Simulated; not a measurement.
# How well does each level of theory give the work function of the (111) face of fcc Pd?

Reference value: 5.67 ± 0.1 eV (measured, temperature not stated, our sources range from 5.44 to 5.90; as tabulated in Patra et al. (2017), arXiv:1702.08515).

| level (code) | value (eV) | difference (eV) |
|---|---|---|
| LDA | 5.65 | -0.020 |
| PBE | 5.22 | -0.45 |
| PBEsol | 5.36 | -0.31 |
| r²SCAN | 5.22 | -0.45 |
| HSE06 | 5.30 | -0.37 |

Once the reference is moved by up to 0.23 eV (a margin picked here for doubts on the reference and the settings, and for temperature and zero-point motion) and values within 0.033 eV count as equal, the nearest can be LDA (-0.020 eV) or PBEsol (-0.31 eV).

Computed faces are unreconstructed. HSE06: exact exchange on metals is sensitive to the k mesh and can open a false gap. HSE06: the run warned that the count of filled bands differs between k points. Values are at the level's own equilibrium cell; HSE06 at the r²SCAN cell. The program's density-functional and Hartree–Fock values are scalar-relativistic unless marked +SOC, with PAW data made under PBE.

Differences are worked out from the printed values.

The program is a code for electronic structure.
